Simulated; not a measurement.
# Ladder of methods for the band gap of chalcopyrite AgAlS2

Reference value: 3.6 eV (measured, temperature not stated, no zero-point or thermal correction, direct or pseudo-direct at Γ; as tabulated in Ghosh et al. (2024), arXiv:2401.16805). Other compilations give a clearly lower measured gap, against which HSE06 would lie nearer than PBE0, so the differences below hold for this reference only.

```csv
level (code),value (eV),difference (eV)
LDA+SOC,1.73 (direct),-1.87
BLYP,2.01,-1.59
PBE+SOC,1.94 (direct),-1.66
PBEsol+SOC,1.81 (direct),-1.79
RPBE,2.10,-1.50
r²SCAN+SOC,2.49 (direct),-1.11
HSE06+SOC,3.11 (direct),-0.49
PBE0+SOC,3.80 (direct),+0.20
```

Nearest, and too close to rank with a margin of 0.25 eV (twice that across the reference) picked here for doubts on the reference and the settings, and for temperature and zero-point motion: PBE0+SOC (+0.20 eV), HSE06+SOC (-0.49 eV). Farthest off: LDA+SOC (-1.87 eV), PBEsol+SOC (-1.79 eV). Within 1 eV: HSE06+SOC, PBE0+SOC.

Density-functional values are differences of (generalised) Kohn–Sham levels of a static lattice; semilocal ones lie below quasiparticle gaps as a rule. Measured values hold zero-point and thermal shifts unless a correction is named. Spin–orbit coupling is included only where a level's name says +SOC; with heavier elements it mostly lowers gaps and can invert bands.  Values are at a cell published in a theoretical study, not necessarily the measured one (atoms relaxed with PBEsol). Cutoffs and k meshes differ between the levels. The program's density-functional and Hartree–Fock values are scalar-relativistic unless marked +SOC, with PAW data made under PBE.

Differences are worked out from the printed values.

The program is an electronic-structure code.
